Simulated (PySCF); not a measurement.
# r2SCAN/6-31G(d) (spherical functions) run of Si2NH7 (SMILES [SiH3]N[SiH3])

What is the energy change on altering one bond length of Si2NH7 at r2SCAN/6-31G* (spherical functions)? 

The calculation is run with PySCF 2.14.0.

1 further run of the same task is left out (set aside as unsound or not needed).

### 1 The system as given

Si2NH7: 10 atoms, total charge 0, spin state singlet. As SMILES, `[SiH3]N[SiH3]`. Geometry: relaxed at PBE0-D4/def2-TZVP.

Bond lengths: Si1–N2 1.726 Å, N2–Si3 1.726 Å, Si1–H4 1.484 Å, Si1–H5 1.490 Å, Si1–H6 1.488 Å, N2–H7 1.011 Å, Si3–H8 1.484 Å, Si3–H9 1.488 Å, Si3–H10 1.490 Å. Some angles: Si1–N2–Si3 128.9°, Si1–N2–H7 115.5°, Si3–N2–H7 115.5°, N2–Si1–H4 107.4°, N2–Si1–H5 112.6°, N2–Si1–H6 110.9°, N2–Si3–H8 107.4°, N2–Si3–H9 110.9°, N2–Si3–H10 112.6°, H4–Si1–H5 109.0°.

### 2 A single-point energy at r2SCAN/6-31G(d) (spherical functions)

job.py reads:

```python
# [SiH3]N[SiH3]
from pyscf import gto, dft

system = gto.M(
    atom='''
Si    -1.970606     1.433149    -1.662940
N      0.226748     0.945638     0.696685
Si     1.881846    -1.767385     1.427480
H     -2.595747    -1.071966    -2.755674
H     -1.005863     3.109280    -3.708758
H     -4.297766     2.633447    -0.635779
H      0.684062     2.489317     1.725207
H      0.761730    -3.859369    -0.065649
H      1.695538    -2.348967     4.173120
H      4.620059    -1.563144     0.806308
''',
    charge=0,
    verbose=3,
    unit='bohr',
    basis='6-31g*',
    max_memory=1860,
)

mf = dft.RKS(system, xc='r2scan')
mf.grids.level = 5
mf.conv_tol = 1e-10
mf.kernel()
if not mf.converged:
    mf = mf.newton().run(mf.mo_coeff, mf.mo_occ)

e_tot = mf.e_tot
print('E(%s) = %.9f' % ('R2SCAN', e_tot))
```

Run with:

```sh
$ OMP_NUM_THREADS=1 python job.py
```

Standard output:

```text
converged SCF energy = -637.835774815768
E(R2SCAN) = -637.835774816
```

Run time: 42 s. Hardware: 1 thread of Intel Xeon at 2.50GHz (Skylake/Cascade Lake), shared host; peak memory 0.35 GiB.

### 3 The distorted shape

calc.py reads:

```python
from pyscf import gto, dft

mol = gto.M(
    atom='''
Si    -1.747031     2.131063    -4.957783
N      0.450324     1.643552    -2.598158
Si     2.105421    -1.069472    -1.867363
H     -2.372171    -0.374052    -6.050518
H     -0.782288     3.807193    -7.003601
H     -4.074191     3.331360    -3.930623
H      0.907637     3.187231    -1.569637
H      0.985305    -3.161455    -3.360492
H      1.695538    -2.348967     4.173120
H      4.843635    -0.865230    -2.488535
''',
    max_memory=1860,
    unit='bohr',
    basis='6-31g*',
    verbose=4,
)

mf = dft.RKS(mol, xc='r2scan')
mf.grids.level = 5
mf.conv_tol = 1e-10
mf.kernel()
if not mf.converged:
    mf = mf.newton().run(mf.mo_coeff, mf.mo_occ)

energy = mf.e_tot
print('E = %.10f Eh' % energy)
```

Run with:

```sh
$ OMP_NUM_THREADS=1 python calc.py
```

Standard output:

```text
PySCF version 2.14.0

[INPUT] num. atoms = 10
[INPUT] num. electrons = 42
[INPUT] charge = 0
[INPUT] spin (= nelec alpha-beta = 2S) = 0
[INPUT] symmetry False subgroup None
[INPUT] Mole.unit = bohr
[INPUT] Symbol           X                Y                Z      unit          X                Y                Z       unit  Magmom
[INPUT]  1 Si    -0.924488991971   1.127709974635  -2.623545780287 AA   -1.747031000000   2.131063000000  -4.957783000000 Bohr   0.0
[INPUT]  2 N      0.238301198330   0.869730263362  -1.374886003969 AA    0.450324000000   1.643552000000  -2.598158000000 Bohr   0.0
[INPUT]  3 Si     1.114140812592  -0.565940210117  -0.988165944115 AA    2.105421000000  -1.069472000000  -1.867363000000 Bohr   0.0
[INPUT]  4 H     -1.255298833605  -0.197939794099  -3.201796239861 AA   -2.372171000000  -0.374052000000  -6.050518000000 Bohr   0.0
[INPUT]  5 H     -0.413968981976   2.014679773174  -3.706146043577 AA   -0.782288000000   3.807193000000  -7.003601000000 Bohr   0.0
[INPUT]  6 H     -2.155969030135   1.762879793370  -2.079996116318 AA   -4.074191000000   3.331360000000  -3.930623000000 Bohr   0.0
[INPUT]  7 H      0.480300816188   1.686610011138  -0.830616129817 AA    0.907637000000   3.187231000000  -1.569637000000 Bohr   0.0
[INPUT]  8 H      0.521400951806  -1.672969939349  -1.778295783879 AA    0.985305000000  -3.161455000000  -3.360492000000 Bohr   0.0
[INPUT]  9 H      0.897240069849  -1.243019805603   2.208320002434 AA    1.695538000000  -2.348967000000   4.173120000000 Bohr   0.0
[INPUT] 10 H      2.563141260014  -0.457859998204  -1.316876010577 AA    4.843635000000  -0.865230000000  -2.488535000000 Bohr   0.0

nuclear repulsion = 152.886275728557
number of shells = 36
number of NR pGTOs = 157
number of NR cGTOs = 64
basis = 6-31g*
ecp = {}

******** <class 'pyscf.dft.rks.RKS'> ********
method = RKS
initial guess = minao
damping factor = 0
level_shift factor = 0
DIIS = <class 'pyscf.scf.diis.CDIIS'>
diis_start_cycle = 1
diis_space = 8
diis_damp = 0
SCF conv_tol = 1e-10
SCF conv_tol_grad = None
SCF max_cycles = 50
direct_scf = True
direct_scf_tol = 1e-13
XC library pyscf.dft.libxc version 7.0.0
    S. Lehtola, C. Steigemann, M. J.T. Oliveira, and M. A.L. Marques.,  SoftwareX 7, 1–5 (2018)
XC functionals = r2scan
    J. W. Furness, A. D. Kaplan, J. Ning, J. P. Perdew, and J. Sun.,  J. Phys. Chem. Lett. 11, 8208-8215 (2020)
    J. W. Furness, A. D. Kaplan, J. Ning, J. P. Perdew, and J. Sun.,  J. Phys. Chem. Lett. 11, 9248-9248 (2020)
    J. W. Furness, A. D. Kaplan, J. Ning, J. P. Perdew, and J. Sun.,  J. Phys. Chem. Lett. 11, 8208-8215 (2020)
    J. W. Furness, A. D. Kaplan, J. Ning, J. P. Perdew, and J. Sun.,  J. Phys. Chem. Lett. 11, 9248-9248 (2020)
radial grids:
    Treutler-Ahlrichs [JCP 102, 346 (1995); DOI:10.1063/1.469408] (M4) radial grids

becke partition: Becke, JCP 88, 2547 (1988); DOI:10.1063/1.454033
pruning grids: <function nwchem_prune>
grids dens level: 5
symmetrized grids: False
atomic radii adjust function: <function treutler_atomic_radii_adjust>
small_rho_cutoff = 0
Set gradient conv threshold to 1e-05
Initial guess from minao.
tot grids = 294000
init E= -637.562543841295
  HOMO = -0.21682168244813  LUMO = -0.153062278437567  gap/eV = 1.73498
cycle= 1 E= -637.601382757788  delta_E= -0.0388  |g|= 0.478  |ddm|= 2.65
  HOMO = -0.184411820824523  LUMO = -0.0577595834905282  gap/eV = 3.44638
cycle= 2 E= -637.23964467535  delta_E= 0.362  |g|= 0.77  |ddm|=    2
  HOMO = -0.192313937651151  LUMO = -0.106944629854353  gap/eV = 2.32302
cycle= 3 E= -637.611244059644  delta_E= -0.372  |g|= 0.286  |ddm|= 2.04
  HOMO = -0.17644649955564  LUMO = -0.114353577133918  gap/eV = 1.68963
cycle= 4 E= -637.642761964941  delta_E= -0.0315  |g|= 0.213  |ddm|=    1
  HOMO = -0.196687325462607  LUMO = -0.134856379661277  gap/eV = 1.68251
cycle= 5 E= -637.673427029608  delta_E= -0.0307  |g|= 0.0914  |ddm|= 0.621
  HOMO = -0.193085513086153  LUMO = -0.135062971086977  gap/eV = 1.57887
cycle= 6 E= -637.6803437274  delta_E= -0.00692  |g|= 0.00831  |ddm|= 0.206
  HOMO = -0.193689752510581  LUMO = -0.135723276716168  gap/eV = 1.57735
cycle= 7 E= -637.680382691647  delta_E= -3.9e-05  |g|= 0.00172  |ddm|= 0.0169
  HOMO = -0.193602904543291  LUMO = -0.135697762360533  gap/eV = 1.57568
cycle= 8 E= -637.680384008658  delta_E= -1.32e-06  |g|= 0.000839  |ddm|= 0.00326
  HOMO = -0.193630552503915  LUMO = -0.135745285020612  gap/eV = 1.57514
cycle= 9 E= -637.680384225472  delta_E= -2.17e-07  |g|= 0.000571  |ddm|= 0.00081
  HOMO = -0.193612115561331  LUMO = -0.135733600067931  gap/eV = 1.57495
cycle= 10 E= -637.680384412373  delta_E= -1.87e-07  |g|= 0.000297  |ddm|= 0.00057
  HOMO = -0.193607220298242  LUMO = -0.135733743839992  gap/eV = 1.57482
cycle= 11 E= -637.680384471773  delta_E= -5.94e-08  |g|= 0.000116  |ddm|= 0.000389
  HOMO = -0.193608964905127  LUMO = -0.135735725216674  gap/eV = 1.57481
cycle= 12 E= -637.680384474158  delta_E= -2.39e-09  |g|= 8.34e-05  |ddm|= 5.2e-05
  HOMO = -0.193604459022584  LUMO = -0.135732910903154  gap/eV = 1.57477
cycle= 13 E= -637.680384479946  delta_E= -5.79e-09  |g|= 2.33e-06  |ddm|= 0.000169
  HOMO = -0.193604638581414  LUMO = -0.135733126113606  gap/eV = 1.57476
cycle= 14 E= -637.68038447995  delta_E= -3.98e-12  |g|= 7.22e-07  |ddm|= 4.99e-06
  HOMO = -0.193604692727344  LUMO = -0.135733104083628  gap/eV = 1.57477
Extra cycle  E= -637.680384479939  delta_E= 1.08e-11  |g|= 3.71e-06  |ddm|= 7.75e-06
converged SCF energy = -637.680384479939
E = -637.6803844799 Eh
```

It took 58 s on 1 thread of Intel Xeon at 2.50GHz (Skylake/Cascade Lake), shared host; peak memory 0.35 GiB.

### 4 Results

Level: r2SCAN/6-31G* (spherical functions).

```
                                                          quantity          value
                                         first shape: total energy  -637.83577 Eh
                                        first shape: dipole moment         0.96 D
                                          first shape: HOMO energy       -6.26 eV
                                          first shape: LUMO energy       -0.02 eV
                                        first shape: HOMO–LUMO gap        6.25 eV
                                     distorted shape: total energy  -637.68038 Eh
                                    distorted shape: dipole moment         3.27 D
                                      distorted shape: HOMO energy       -5.27 eV
                                      distorted shape: LUMO energy       -3.69 eV
                                    distorted shape: HOMO–LUMO gap        1.57 eV
energy change with the Si3–H9 bond stretched from 1.488 to 3.275 Å       4.228 eV
```

In words: One bond (distorted shape) is far stretched, which a spin-restricted single reference describes badly; a broken-symmetry solution may lie lower. With the Si3–H9 bond stretched from 1.488 to 3.275 Å the energy rises by 4.23 eV (408 kJ/mol). The first shape isn't relaxed at this level, so the change isn't measured from a minimum. A restricted reference can't describe the breaking bond well at this length. Mulliken charges (first shape) run from -0.89 on N2 to +0.52 on Si1. Mulliken charges (distorted shape) run from -0.86 on N2 to +0.53 on Si1; they depend strongly on the basis.
